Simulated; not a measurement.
# AlPH (quartet): trial inputs and their diagnosis

3 inputs are run for AlPH (quartet) as typed; the log has to tell whether the result can be used and what must change.

Method: the settings change from run to run; program: unnamed code, Gaussian basis.

27 further runs of the same task are left out: 8 for a known fault of the program, 5 that didn't finish, 14 set aside as unsound or not needed.

## Step 1: The system

The geometry is a PBE0/def2-TZVP stationary point (not a proven minimum) of the parent state, kept for this charge and spin.

3 atoms, charge 0, spin multiplicity 4.

Atoms are counted from 1 here; the program's logs count them from 0.

Bond lengths: Al1–P2 2.144 Å, Al1–H3 1.581 Å. Angles: P2–Al1–H3 180.0°.

Coordinates:

```
Al    0.00000    0.00000    0.18760
P     0.00000    0.00000   -1.95660
H     0.00000    0.00000    1.76900
```

## Step 2: Try 1

Contents of in.yaml:

```yaml
crystal:
  periodic: [false, false, false]
  atoms:
    - {symbol: Al, position_ang: [0.000000, 0.000000, 0.187600]}
    - {symbol: P, position_ang: [0.000000, 0.000000, -1.956600]}
    - {symbol: H, position_ang: [0.000000, 0.000000, 1.769000]}
basis:
  gaussian: {orbitals: cc-pVDZ, fitting: {mean_field: def2-universal-jkfit}}
magnetization: {spin_polarized: false, initial_magnetization: 3}
correlation: {method: mp2, frozen_orbitals: {Al: 0}}
```

Started as:

```bash
> dft run in.yaml --threads 1 --pin off --events-out ev --progress --plain --max-ram 2393MiB
```

Log:

```text
Functional definition: HF
  name "HF"
  cite "Fock, Z. Phys. 61, 126 (1930) doi:10.1007/BF01340294"
  parent pbe
  exchange = exact_x
  correlation = 0
Error: "frozen_orbitals" has no count for P
```

Wall time 0.09 s (1 thread of Intel Xeon at 2.50GHz, shared host).

**Diagnosis.** The run was refused. The frozen-orbital counts are incomplete or too large. To mend it, leave frozen_orbitals out, or give each element a count that its core has.

## Step 3: Try 2

Contents of in.yaml:

```yaml
crystal:
  periodic: [false, false, false]
  atoms:
    - {symbol: Al, position_ang: [0.000000, 0.050000, -1.956600]}
    - {symbol: P, position_ang: [0.000000, 0.000000, -1.956600]}
    - {symbol: H, position_ang: [0.000000, 0.000000, 1.769000]}
basis:
  gaussian: {orbitals: cc-pVDZ, fitting: {mean_field: def2-universal-jkfit}}
magnetization: {spin_polarized: false, initial_magnetization: 3}
hamiltonian: {xc: hf}
accuracy: high
output: {forces: true, orbitals: {seedname: orbitals}}
```

Launched as before.

Log (excerpt; [...] marks lines left out):

```text
Functional definition: HF
  name "HF"
  cite "Fock, Z. Phys. 61, 126 (1930) doi:10.1007/BF01340294"
  parent pbe
[...]
274 factors; integrals over basis functions are off by at most 6.5e-1 eV
[...]
mean field 26060.15538492 eV, 957.6930461881 hartree, gradient 5.7e-8 eV, S^2 3.750000; 4 other end points of the search recorded, 0 dependent functions left out
[...]
reference 26060.15538492 eV, 957.6930461881 hartree; 16, 13 occupied and 25, 28 virtual orbitals, 274 factors
Total energy: 26060.15538492 eV, 957.6930461881 hartree
Atom 0 at     0.000000     0.050000    -1.956600 Å, force    -0.000000 1078676.048641    -6.851300 eV/Å
Atom 1 at     0.000000     0.000000    -1.956600 Å, force     0.000000 -1078675.956692     6.761586 eV/Å
Atom 2 at     0.000000     0.000000     1.769000 Å, force     0.000000    -0.091949     0.089714 eV/Å
Dipole moment:    -0.000000     0.322347     0.055111 e Å
```

Wall time 3.8 s (1 thread of Intel Xeon at 2.50GHz, shared host).

Diagnosis: The run converged, which proves nothing about the input. One atom lies on top of another. The shortest distance is 0.05 Å, against 1.58 Å in the geometry of step 1. Its energy belongs to another geometry. Fix: restore its position.

## Step 4: Try 3

Contents of in.yaml:

```yaml
crystal:
  periodic: [false, false, false]
  atoms:
    - {symbol: Al, position_ang: [0.000000, 0.000000, 0.187600]}
    - {symbol: P, position_ang: [0.000000, 0.000000, -1.956600]}
    - {symbol: H, position_ang: [0.000000, 0.000000, 1.769000]}
basis:
  gaussian: {orbitals: "6-31++G**"}
magnetization: {spin_polarized: false, initial_magnetization: 3}
correlation: {method: fic_mrcisd_q, electrons: valence, active_space: {window: {electrons: 5, orbitals: 5}, states: [{multiplicity: 4, irrep: T2g, weights: [1]}]}}
```

Same command.

Log:

```text
Functional definition: HF
  name "HF"
  cite "Fock, Z. Phys. 61, 126 (1930) doi:10.1007/BF01340294"
  parent pbe
  exchange = exact_x
  correlation = 0
774 factors; integrals over basis functions are off by at most 1.5e-7 eV
mean field evaluation 1: about -15865.4148 eV, gradient 7.0e0 eV
mean field evaluation 2: about -15865.4443 eV, gradient 7.0e0 eV
mean field evaluation 4: about -15865.9962 eV, gradient 9.4e-1 eV
mean field evaluation 8: about -15866.0065 eV, gradient 2.3e-1 eV
mean field evaluation 16: about -15866.0810 eV, gradient 6.5e-1 eV
mean field evaluation 32: about -15866.4731 eV, gradient 1.7e-6 eV
mean field evaluation 64: about -15866.4474 eV, gradient 3.1e-2 eV
mean field evaluation 96: about -15866.4488 eV, gradient 4.2e-2 eV
mean field evaluation 128: about -15866.4731 eV, gradient 6.8e-6 eV
mean field -15866.47314559 eV, -583.0821334188 hartree, gradient 6.8e-6 eV, S^2 3.750000; 11 other end points of the search recorded, 0 dependent functions left out
reference -15866.44739801 eV, -583.0811872127 hartree; 16, 13 occupied and 36, 39 virtual orbitals, 774 factors
Error: the irrep T2g is not accepted for these orbitals, which take A1, B1, B2, A2, or 1 to 4
```

Wall time 7.5 s (1 thread of Intel Xeon at 2.50GHz, shared host).

What is wrong: The run stopped with an error. The symmetry label isn't in the molecule's group. Fix: name an irrep that the log lists.

## Step 5: Summary

```tsv
try	level	ended	cause	time
1	MP2 on ROHF/cc-pVDZ	refused	the frozen-orbital counts are incomplete or too large	0.09 s
2	HF/cc-pVDZ	converged	one atom lies on top of another	3.8 s
3	MRCISD+Q(5,5)/6-31++G**	stopped by an error	the symmetry label isn't in the molecule's group	7.5 s
```

1 refused, 1 converged, 1 stopped by an error. The input that converges on a wrong geometry or spin is the dangerous one: no error points at it, so geometry and ⟨S²⟩ have to be checked.
